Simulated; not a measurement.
# AlSiH3 (triplet): B3LYP, r2SCANh, BHLYP over a scan of the distance Al1–H4 along a hydrogen transfer, cc-pVDZ, part 2 of 3

Gaussian basis; cc-pVDZ, all electrons in the functionals.

### Step 11. r2SCANh, 1.475 Å

The input, in.yaml:

```yaml
crystal:
  periodic: [false, false, false]
  atoms:
    - {symbol: Al, position_ang: [-1.869126, 0.000000, 0.000000]}
    - {symbol: H, position_ang: [-2.662050, 1.373384, 0.000000]}
    - {symbol: H, position_ang: [-2.662050, -1.373384, 0.000000]}
    - {symbol: H, position_ang: [-0.394126, 0.000000, 0.000000]}
    - {symbol: Si, position_ang: [2.000874, 0.000000, 0.000000]}
basis:
  gaussian: {orbitals: cc-pVDZ}
magnetization: {spin_polarized: true, initial_magnetization: 2}
hamiltonian: {xc: {name: r2SCANh}}
```

Run with:

```console
> dft run in.yaml --threads 1 --pin off --events-out ev --progress --plain --max-ram 2393MiB
```

The log of the run, cut to the lines that bear on the results:

```text
Functional definition: r2SCANh
  name "r2SCANh"
  cite "Bursch, Neugebauer, Ehlert & Grimme, J. Chem. Phys. 156, 134105 (2022) doi:10.1063/5.0086040"
  cite "Furness, Kaplan, Ning, Perdew & Sun, J. Phys. Chem. Lett. 11, 8208 (2020) doi:10.1021/acs.jpclett.0c02405"
  cite "Furness, Kaplan, Ning, Perdew & Sun, J. Phys. Chem. Lett. 11, 9248 (2020) doi:10.1021/acs.jpclett.0c03077"
  parent r2scan
[...]
493 factors; integrals over basis functions are off by at most 1.2e-3 eV
[...]
mean field -14517.28534559 eV, -533.5003962809 hartree, gradient 4.5e-6 eV, S^2 2.009106; 5 other end points of the search recorded, 0 dependent functions left out
reference -14517.28535971 eV, -533.5003968000 hartree; 16, 14 occupied and 35, 37 virtual orbitals, 493 factors
Total energy: -14517.28535971 eV, -533.5003968000 hartree
```

Wall time 6 s (1 thread of Intel Xeon Platinum 8488C, shared host).

From the report: ⟨S²⟩ of the determinant 2.009 (pure triplet: 2.00).

### Step 12. r2SCANh, 1.586 Å

The input, in.yaml:

```yaml
crystal:
  periodic: [false, false, false]
  atoms:
    - {symbol: Al, position_ang: [-1.871050, 0.000000, 0.000000]}
    - {symbol: H, position_ang: [-2.663973, 1.373384, 0.000000]}
    - {symbol: H, position_ang: [-2.663973, -1.373384, 0.000000]}
    - {symbol: H, position_ang: [-0.285202, 0.000000, 0.000000]}
    - {symbol: Si, position_ang: [1.998950, 0.000000, 0.000000]}
basis:
  gaussian: {orbitals: cc-pVDZ}
magnetization: {spin_polarized: true, initial_magnetization: 2}
hamiltonian: {xc: {name: r2SCANh}}
```

The command is unchanged.

The log of the run, cut to the lines that bear on the results:

```text
Functional definition: r2SCANh
  name "r2SCANh"
  cite "Bursch, Neugebauer, Ehlert & Grimme, J. Chem. Phys. 156, 134105 (2022) doi:10.1063/5.0086040"
  cite "Furness, Kaplan, Ning, Perdew & Sun, J. Phys. Chem. Lett. 11, 8208 (2020) doi:10.1021/acs.jpclett.0c02405"
  cite "Furness, Kaplan, Ning, Perdew & Sun, J. Phys. Chem. Lett. 11, 9248 (2020) doi:10.1021/acs.jpclett.0c03077"
  parent r2scan
[...]
493 factors; integrals over basis functions are off by at most 1.3e-3 eV
[...]
mean field -14517.46174951 eV, -533.5068790055 hartree, gradient 2.0e-5 eV, S^2 2.009586; 5 other end points of the search recorded, 0 dependent functions left out
reference -14517.46176365 eV, -533.5068795252 hartree; 16, 14 occupied and 35, 37 virtual orbitals, 493 factors
Total energy: -14517.46176365 eV, -533.5068795252 hartree
```

Wall time 8 s (1 thread of Intel Xeon Platinum 8488C, shared host).

From the report: ⟨S²⟩ of the determinant 2.010 (pure triplet: 2.00).

### Step 13. r2SCANh, 1.706 Å

The input, in.yaml:

```yaml
crystal:
  periodic: [false, false, false]
  atoms:
    - {symbol: Al, position_ang: [-1.873135, 0.000000, 0.000000]}
    - {symbol: H, position_ang: [-2.666058, 1.373384, 0.000000]}
    - {symbol: H, position_ang: [-2.666058, -1.373384, 0.000000]}
    - {symbol: H, position_ang: [-0.167135, 0.000000, 0.000000]}
    - {symbol: Si, position_ang: [1.996865, 0.000000, 0.000000]}
basis:
  gaussian: {orbitals: cc-pVDZ}
magnetization: {spin_polarized: true, initial_magnetization: 2}
hamiltonian: {xc: {name: r2SCANh}}
```

Same command.

The log of the run, cut to the lines that bear on the results:

```text
Functional definition: r2SCANh
  name "r2SCANh"
  cite "Bursch, Neugebauer, Ehlert & Grimme, J. Chem. Phys. 156, 134105 (2022) doi:10.1063/5.0086040"
  cite "Furness, Kaplan, Ning, Perdew & Sun, J. Phys. Chem. Lett. 11, 8208 (2020) doi:10.1021/acs.jpclett.0c02405"
  cite "Furness, Kaplan, Ning, Perdew & Sun, J. Phys. Chem. Lett. 11, 9248 (2020) doi:10.1021/acs.jpclett.0c03077"
  parent r2scan
[...]
493 factors; integrals over basis functions are off by at most 1.6e-3 eV
[...]
mean field -14517.48793789 eV, -533.5078414106 hartree, gradient 2.0e-5 eV, S^2 2.010245; 4 other end points of the search recorded, 0 dependent functions left out
reference -14517.48795205 eV, -533.5078419311 hartree; 16, 14 occupied and 35, 37 virtual orbitals, 493 factors
Total energy: -14517.48795205 eV, -533.5078419311 hartree
```

Run time: 6.5 s. Hardware: 1 thread of Intel Xeon Platinum 8488C, shared host.

From the report: ⟨S²⟩ of the determinant 2.010 (pure triplet: 2.00).

From 1.586 Å: -2.5 kJ/mol.

### Step 14. r2SCANh, 1.827 Å

The input, in.yaml:

```yaml
crystal:
  periodic: [false, false, false]
  atoms:
    - {symbol: Al, position_ang: [-1.875234, 0.000000, 0.000000]}
    - {symbol: H, position_ang: [-2.668158, 1.373384, 0.000000]}
    - {symbol: H, position_ang: [-2.668158, -1.373384, 0.000000]}
    - {symbol: H, position_ang: [-0.048234, 0.000000, 0.000000]}
    - {symbol: Si, position_ang: [1.994766, 0.000000, 0.000000]}
basis:
  gaussian: {orbitals: cc-pVDZ}
magnetization: {spin_polarized: true, initial_magnetization: 2}
hamiltonian: {xc: {name: r2SCANh}}
```

Same command.

The log of the run, cut to the lines that bear on the results:

```text
Functional definition: r2SCANh
  name "r2SCANh"
  cite "Bursch, Neugebauer, Ehlert & Grimme, J. Chem. Phys. 156, 134105 (2022) doi:10.1063/5.0086040"
  cite "Furness, Kaplan, Ning, Perdew & Sun, J. Phys. Chem. Lett. 11, 8208 (2020) doi:10.1021/acs.jpclett.0c02405"
  cite "Furness, Kaplan, Ning, Perdew & Sun, J. Phys. Chem. Lett. 11, 9248 (2020) doi:10.1021/acs.jpclett.0c03077"
  parent r2scan
[...]
494 factors; integrals over basis functions are off by at most 1.9e-3 eV
[...]
mean field -14517.40924711 eV, -533.5049495779 hartree, gradient 3.0e-5 eV, S^2 2.010969; 11 other end points of the search recorded, 0 dependent functions left out
reference -14517.40926130 eV, -533.5049500994 hartree; 16, 14 occupied and 35, 37 virtual orbitals, 494 factors
Total energy: -14517.40926130 eV, -533.5049500994 hartree
```

Run time: 21 s. Hardware: 1 thread of Intel Xeon Platinum 8488C, shared host.

From the report: ⟨S²⟩ of the determinant 2.011 (pure triplet: 2.00).

From 1.586 Å: +5.1 kJ/mol.

### Step 15. r2SCANh, 1.948 Å

The input, in.yaml:

```yaml
crystal:
  periodic: [false, false, false]
  atoms:
    - {symbol: Al, position_ang: [-1.877333, 0.000000, 0.000000]}
    - {symbol: H, position_ang: [-2.670257, 1.373384, 0.000000]}
    - {symbol: H, position_ang: [-2.670257, -1.373384, 0.000000]}
    - {symbol: H, position_ang: [0.070667, 0.000000, 0.000000]}
    - {symbol: Si, position_ang: [1.992667, 0.000000, 0.000000]}
basis:
  gaussian: {orbitals: cc-pVDZ}
magnetization: {spin_polarized: true, initial_magnetization: 2}
hamiltonian: {xc: {name: r2SCANh}}
```

The command is unchanged.

The log of the run, cut to the lines that bear on the results:

```text
Functional definition: r2SCANh
  name "r2SCANh"
  cite "Bursch, Neugebauer, Ehlert & Grimme, J. Chem. Phys. 156, 134105 (2022) doi:10.1063/5.0086040"
  cite "Furness, Kaplan, Ning, Perdew & Sun, J. Phys. Chem. Lett. 11, 8208 (2020) doi:10.1021/acs.jpclett.0c02405"
  cite "Furness, Kaplan, Ning, Perdew & Sun, J. Phys. Chem. Lett. 11, 9248 (2020) doi:10.1021/acs.jpclett.0c03077"
  parent r2scan
[...]
495 factors; integrals over basis functions are off by at most 1.9e-3 eV
[...]
mean field -14517.26918540 eV, -533.4998024050 hartree, gradient 6.0e-6 eV, S^2 2.011737; 12 other end points of the search recorded, 0 dependent functions left out
reference -14517.26919963 eV, -533.4998029278 hartree; 16, 14 occupied and 35, 37 virtual orbitals, 495 factors
Total energy: -14517.26919963 eV, -533.4998029278 hartree
```

Run time: 18 s. Hardware: 1 thread of Intel Xeon Platinum 8488C, shared host.

From the report: ⟨S²⟩ of the determinant 2.012 (pure triplet: 2.00).

From 1.586 Å: +18.6 kJ/mol.

### Step 16. r2SCANh, 2.068 Å

The input, in.yaml:

```yaml
crystal:
  periodic: [false, false, false]
  atoms:
    - {symbol: Al, position_ang: [-1.879416, 0.000000, 0.000000]}
    - {symbol: H, position_ang: [-2.672339, 1.373384, 0.000000]}
    - {symbol: H, position_ang: [-2.672339, -1.373384, 0.000000]}
    - {symbol: H, position_ang: [0.188584, 0.000000, 0.000000]}
    - {symbol: Si, position_ang: [1.990584, 0.000000, 0.000000]}
basis:
  gaussian: {orbitals: cc-pVDZ}
magnetization: {spin_polarized: true, initial_magnetization: 2}
hamiltonian: {xc: {name: r2SCANh}}
```

Same command.

The log of the run, cut to the lines that bear on the results:

```text
Functional definition: r2SCANh
  name "r2SCANh"
  cite "Bursch, Neugebauer, Ehlert & Grimme, J. Chem. Phys. 156, 134105 (2022) doi:10.1063/5.0086040"
  cite "Furness, Kaplan, Ning, Perdew & Sun, J. Phys. Chem. Lett. 11, 8208 (2020) doi:10.1021/acs.jpclett.0c02405"
  cite "Furness, Kaplan, Ning, Perdew & Sun, J. Phys. Chem. Lett. 11, 9248 (2020) doi:10.1021/acs.jpclett.0c03077"
  parent r2scan
[...]
495 factors; integrals over basis functions are off by at most 1.9e-3 eV
[...]
mean field -14517.09142809 eV, -533.4932699442 hartree, gradient 1.5e-5 eV, S^2 2.012861; 12 other end points of the search recorded, 0 dependent functions left out
reference -14517.09144236 eV, -533.4932704687 hartree; 16, 14 occupied and 35, 37 virtual orbitals, 495 factors
Total energy: -14517.09144236 eV, -533.4932704687 hartree
```

Wall time 17 s (1 thread of Intel Xeon Platinum 8488C, shared host).

From the report: ⟨S²⟩ of the determinant 2.013 (pure triplet: 2.00).

From 1.586 Å: +35.7 kJ/mol.

### Step 17. r2SCANh, 2.189 Å

The input, in.yaml:

```yaml
crystal:
  periodic: [false, false, false]
  atoms:
    - {symbol: Al, position_ang: [-1.881515, 0.000000, 0.000000]}
    - {symbol: H, position_ang: [-2.674439, 1.373384, 0.000000]}
    - {symbol: H, position_ang: [-2.674439, -1.373384, 0.000000]}
    - {symbol: H, position_ang: [0.307485, 0.000000, 0.000000]}
    - {symbol: Si, position_ang: [1.988485, 0.000000, 0.000000]}
basis:
  gaussian: {orbitals: cc-pVDZ}
magnetization: {spin_polarized: true, initial_magnetization: 2}
hamiltonian: {xc: {name: r2SCANh}}
```

The command is unchanged.

The log of the run, cut to the lines that bear on the results:

```text
Functional definition: r2SCANh
  name "r2SCANh"
  cite "Bursch, Neugebauer, Ehlert & Grimme, J. Chem. Phys. 156, 134105 (2022) doi:10.1063/5.0086040"
  cite "Furness, Kaplan, Ning, Perdew & Sun, J. Phys. Chem. Lett. 11, 8208 (2020) doi:10.1021/acs.jpclett.0c02405"
  cite "Furness, Kaplan, Ning, Perdew & Sun, J. Phys. Chem. Lett. 11, 9248 (2020) doi:10.1021/acs.jpclett.0c03077"
  parent r2scan
[...]
495 factors; integrals over basis functions are off by at most 1.6e-3 eV
[...]
mean field -14516.87147367 eV, -533.4851867683 hartree, gradient 6.8e-6 eV, S^2 2.015230; 15 other end points of the search recorded, 0 dependent functions left out
reference -14516.87148797 eV, -533.4851872939 hartree; 16, 14 occupied and 35, 37 virtual orbitals, 495 factors
Total energy: -14516.87148797 eV, -533.4851872939 hartree
```

Wall time 22 s (1 thread of Intel Xeon Platinum 8488C, shared host).

From the report: ⟨S²⟩ of the determinant 2.015 (pure triplet: 2.00).

From 1.586 Å: +57.0 kJ/mol.

### Step 18. r2SCANh, 2.309 Å

The input, in.yaml:

```yaml
crystal:
  periodic: [false, false, false]
  atoms:
    - {symbol: Al, position_ang: [-1.883597, 0.000000, 0.000000]}
    - {symbol: H, position_ang: [-2.676521, 1.373384, 0.000000]}
    - {symbol: H, position_ang: [-2.676521, -1.373384, 0.000000]}
    - {symbol: H, position_ang: [0.425403, 0.000000, 0.000000]}
    - {symbol: Si, position_ang: [1.986403, 0.000000, 0.000000]}
basis:
  gaussian: {orbitals: cc-pVDZ}
magnetization: {spin_polarized: true, initial_magnetization: 2}
hamiltonian: {xc: {name: r2SCANh}}
```

Same command.

The log of the run, cut to the lines that bear on the results:

```text
Functional definition: r2SCANh
  name "r2SCANh"
  cite "Bursch, Neugebauer, Ehlert & Grimme, J. Chem. Phys. 156, 134105 (2022) doi:10.1063/5.0086040"
  cite "Furness, Kaplan, Ning, Perdew & Sun, J. Phys. Chem. Lett. 11, 8208 (2020) doi:10.1021/acs.jpclett.0c02405"
  cite "Furness, Kaplan, Ning, Perdew & Sun, J. Phys. Chem. Lett. 11, 9248 (2020) doi:10.1021/acs.jpclett.0c03077"
  parent r2scan
[...]
495 factors; integrals over basis functions are off by at most 1.3e-3 eV
[...]
mean field -14516.60871630 eV, -533.4755306131 hartree, gradient 8.7e-6 eV, S^2 2.032661; 18 other end points of the search recorded, 0 dependent functions left out
reference -14516.60873063 eV, -533.4755311398 hartree; 16, 14 occupied and 35, 37 virtual orbitals, 495 factors
Total energy: -14516.60873063 eV, -533.4755311398 hartree
```

It took 26 s on 1 thread of Intel Xeon Platinum 8488C, shared host.

From the report: ⟨S²⟩ of the determinant 2.033 (pure triplet: 2.00).

From 1.586 Å: +82.3 kJ/mol.

### Step 19. r2SCANh, 2.430 Å

The input, in.yaml:

```yaml
crystal:
  periodic: [false, false, false]
  atoms:
    - {symbol: Al, position_ang: [-1.885697, 0.000000, 0.000000]}
    - {symbol: H, position_ang: [-2.678620, 1.373384, 0.000000]}
    - {symbol: H, position_ang: [-2.678620, -1.373384, 0.000000]}
    - {symbol: H, position_ang: [0.544303, 0.000000, 0.000000]}
    - {symbol: Si, position_ang: [1.984303, 0.000000, 0.000000]}
basis:
  gaussian: {orbitals: cc-pVDZ}
magnetization: {spin_polarized: true, initial_magnetization: 2}
hamiltonian: {xc: {name: r2SCANh}}
```

The command is unchanged.

The log of the run, cut to the lines that bear on the results:

```text
Functional definition: r2SCANh
  name "r2SCANh"
  cite "Bursch, Neugebauer, Ehlert & Grimme, J. Chem. Phys. 156, 134105 (2022) doi:10.1063/5.0086040"
  cite "Furness, Kaplan, Ning, Perdew & Sun, J. Phys. Chem. Lett. 11, 8208 (2020) doi:10.1021/acs.jpclett.0c02405"
  cite "Furness, Kaplan, Ning, Perdew & Sun, J. Phys. Chem. Lett. 11, 9248 (2020) doi:10.1021/acs.jpclett.0c03077"
  parent r2scan
[...]
495 factors; integrals over basis functions are off by at most 1.1e-3 eV
[...]
mean field -14516.34649775 eV, -533.4658942591 hartree, gradient 7.2e-6 eV, S^2 2.085531; 18 other end points of the search recorded, 0 dependent functions left out
reference -14516.34651221 eV, -533.4658947905 hartree; 16, 14 occupied and 35, 37 virtual orbitals, 495 factors
Total energy: -14516.34651221 eV, -533.4658947905 hartree
```

It took 41 s on 1 thread of Intel Xeon Platinum 8488C, shared host.

From the report: ⟨S²⟩ of the determinant 2.086 (pure triplet: 2.00).

From 1.586 Å: +107.6 kJ/mol.

[end of part 2 of 3]
